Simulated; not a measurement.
# BH₂− (singlet): wave-function methods side by side at distance B1–H2 = 1.547 Å, aug-cc-pVDZ, part 2 of 2

Gaussian basis; aug-cc-pVDZ, core rule «outside noble gas», up to 1 orbitals frozen.

## (13) CASSCF and NEVPT2, 6 electrons in 6 orbitals

Contents of in.yaml:

```yaml
crystal:
  periodic: [false, false, false]
  atoms:
    - {symbol: B, position_ang: [0.000000, -0.138201, 0.018311]}
    - {symbol: H, position_ang: [0.000000, 0.835537, -1.183788]}
    - {symbol: H, position_ang: [0.000000, 0.646781, 0.987387]}
basis:
  gaussian: {orbitals: aug-cc-pVDZ}
total_charge: -1
correlation: {method: sc_nevpt2, electrons: outside_noble_gas, active_space: {window: {electrons: 6, orbitals: 6}, shells: [{species: B, l: s, shell: 2}, {species: B, l: p, shell: 2}, {species: H, l: s, shell: 1}]}}
```

Started as:

```bash
$ dft run in.yaml --threads 1 --pin off --events-out ev --progress --plain --max-ram 4096MiB --backend cpu
```

Output:

```text
Functional definition: HF
  name "HF"
  cite "Fock, Z. Phys. 61, 126 (1930) doi:10.1007/BF01340294"
  parent pbe
  exchange = exact_x
  correlation = 0
671 factors; integrals over basis functions are off by at most 1.8e-7 eV
mean field evaluation 1: about -698.1363 eV, gradient 1.2e1 eV
mean field evaluation 2: about -698.1362 eV, gradient 1.2e1 eV
mean field evaluation 4: about -699.2185 eV, gradient 1.6e0 eV
mean field evaluation 8: about -699.2711 eV, gradient 4.0e-3 eV
mean field evaluation 16: about -695.7374 eV, gradient 1.6e-2 eV
mean field evaluation 32: about -695.5468 eV, gradient 4.8e0 eV
mean field -699.27110486 eV, -25.6977391207 hartree, gradient 2.4e-6 eV, S^2 0.000000; 4 other end points of the search recorded, 0 dependent functions left out; unrestricted orbitals would lower it
reference -699.27110486 eV, -25.6977391207 hartree; 4, 4 occupied and 37, 37 virtual orbitals, 671 factors
state -700.64783357 eV, -25.7483329674 hartree
state -700.64783357 eV, -25.7483329674 hartree; corrected -702.24299239 eV, -25.8069539729 hartree
Total energy: -702.24299239 eV, -25.8069539729 hartree
Checks for a lower state left out: starts, orbital_swaps
```

Wall time 0.45 s (1 thread of AMD EPYC 7R13, shared host).

From the report: 200 determinants; active occupations 1.98, 1.96, 1.90, 0.10, 0.04, 0.02.

## (14) Full CI

Contents of in.yaml:

```yaml
crystal:
  periodic: [false, false, false]
  atoms:
    - {symbol: B, position_ang: [0.000000, -0.138201, 0.018311]}
    - {symbol: H, position_ang: [0.000000, 0.835537, -1.183788]}
    - {symbol: H, position_ang: [0.000000, 0.646781, 0.987387]}
basis:
  gaussian: {orbitals: aug-cc-pVDZ}
total_charge: -1
correlation: {method: fci, electrons: outside_noble_gas}
```

Started as:

```bash
$ dft run in.yaml --threads 2 --pin off --events-out ev --progress --plain --max-ram 24576MiB --backend cuda --devices 0, --max-vram 18GiB
```

Output:

```text
Functional definition: HF
  name "HF"
  cite "Fock, Z. Phys. 61, 126 (1930) doi:10.1007/BF01340294"
  parent pbe
  exchange = exact_x
  correlation = 0
671 factors; integrals over basis functions are off by at most 1.8e-7 eV
mean field evaluation 1: about -698.1363 eV, gradient 1.2e1 eV
mean field evaluation 2: about -698.1362 eV, gradient 1.2e1 eV
mean field evaluation 4: about -699.2185 eV, gradient 1.6e0 eV
mean field evaluation 8: about -699.2711 eV, gradient 4.0e-3 eV
mean field evaluation 16: about -695.7374 eV, gradient 1.6e-2 eV
mean field evaluation 32: about -695.5468 eV, gradient 4.8e0 eV
mean field -699.27110486 eV, -25.6977391207 hartree, gradient 2.4e-6 eV, S^2 0.000000; 4 other end points of the search recorded, 0 dependent functions left out; unrestricted orbitals would lower it
1 core orbitals not correlated: weight in the atoms' cores, before any rotation towards them, 1.000 or more for the frozen orbitals, at most 0.000 for the correlated occupied ones
reference -699.27110486 eV, -25.6977391207 hartree; 3, 3 occupied and 37, 37 virtual orbitals, 671 factors
state -703.03036397 eV, -25.8358893448 hartree
Total energy: -703.03036397 eV, -25.8358893448 hartree
```

Wall time 12 s (1 × H100 (card shared with other runs) with 2 threads of AMD EPYC 7R13, shared host); peak host memory 0.79 GiB.

From the report: 48,998,162 determinants, symmetry A'.

## (15) How many determinants matter

Natural occupations of the FCI state about the gap (report; correlated orbitals 1 to 10): 1.952, 1.930, 1.858, 0.075, 0.046, 0.042, 0.024, 0.014, 0.013, 0.008. The count of effectively unpaired electrons, Σ n²(2 − n)², is 0.14; a single determinant of this spin has 0.

## (16) The ladder

The yardstick is full CI for this spin, exact in this basis with these frozen cores. Rows without a time come out of other runs: HF, MP2 and CCSD of CCSD(T), CCSDT of CCSDT(Q), CASSCF and MRCISD of the multireference runs.

Differences are taken before rounding.

| method | energy from the lowest RHF (meV) | from FCI (meV) | time |
| --- | --- | --- | --- |
| RHF | 0.0 | +3759.3 |  |
| UHF | -248.4 | +3510.9 |  |
| RMP2 | -2851.7 | +907.5 |  |
| UMP2 | -2791.1 | +968.2 |  |
| CISD | -3424.0 | +335.3 | 0.45 s |
| RCCSD | -3608.7 | +150.6 |  |
| UCCSD | -3594.5 | +164.8 |  |
| RCCSD(T) | -3725.5 | +33.7 | 0.42 s |
| UCCSD(T) | -3705.8 | +53.4 | 1.6 s |
| BCCD(T) | -3725.5 | +33.7 | 0.45 s |
| RCCSDT | -3752.5 | +6.7 |  |
| UCCSDT | -3751.0 | +8.3 |  |
| RCCSDT(Q) | -3758.1 | +1.2 | 2.2 s |
| UCCSDT(Q) | -3758.4 | +0.8 | 14 s |
| RCCSDTQ | -3759.1 | +0.1 | 18 s (GPU) |
| CASSCF pair | -484.7 | +3274.6 |  |
| NEVPT2 pair | -2871.0 | +888.3 | 0.51 s |
| MRCISD pair | -3498.2 | +261.1 |  |
| MRCISD+Q pair | -3771.2 | -12.0 | 0.69 s |
| CASSCF valence | -1376.7 | +2382.5 |  |
| NEVPT2 valence | -2971.9 | +787.4 | 0.45 s |
| MRCISD valence | -3617.7 | +141.6 |  |
| MRCISD+Q valence | -3758.3 | +1.0 | 0.82 s |
| FCI | -3759.3 | 0 | 12 s (GPU) |

Some runs used a GPU and others CPU threads alone; cost is compared among the CPU runs only.

Among the levels timed on like hardware, those that no quicker one beats, quickest first: RCCSD(T) (0.42 s, +33.7 meV); BCCD(T) (0.45 s, +33.7 meV); MRCISD+Q pair (0.69 s, -12.0 meV); MRCISD+Q valence (0.82 s, +1.0 meV); UCCSDT(Q) (14 s, +0.8 meV). Runs this short are mostly start-up, so their order is noise.

## (17) Summary of results

The summary covers parts 1 to 2.

```
                         quantity                                                                                              value
         FCI below the RHF energy                                                                                         -3.7593 eV
                    RMP2 from FCI                                                                                         +907.5 meV
                    UMP2 from FCI                                                                                         +968.2 meV
                   RCCSD from FCI                                                                                         +150.6 meV
                RCCSD(T) from FCI                                                                                          +33.7 meV
                UCCSD(T) from FCI                                                                                          +53.4 meV
               RCCSDT(Q) from FCI                                                                                           +1.2 meV
               UCCSDT(Q) from FCI                                                                                           +0.8 meV
             NEVPT2 pair from FCI                                                                                         +888.3 meV
           MRCISD+Q pair from FCI                                                                                          -12.0 meV
          NEVPT2 valence from FCI                                                                                         +787.4 meV
levels within 1 kcal/mol (43 meV)  RCCSD(T), BCCD(T), RCCSDT, UCCSDT, RCCSDT(Q), UCCSDT(Q), RCCSDTQ, MRCISD+Q pair, MRCISD+Q valence
                    T1 diagnostic                                                                                              0.014
   effectively unpaired electrons                                                                                               0.14
```

In words: RCCSD(T) lands +33.7 meV from the yardstick (0.9 % of the correlation energy). MRCISD+Q pair falls below full CI: the +Q correction isn't variational, and the cores differ from full CI's. One determinant dominates. Of the multireference levels listed MRCISD+Q valence comes nearest in total energy (+1.0 meV), which doesn't show that its space is the better one. These misses are within one basis, not against nature.
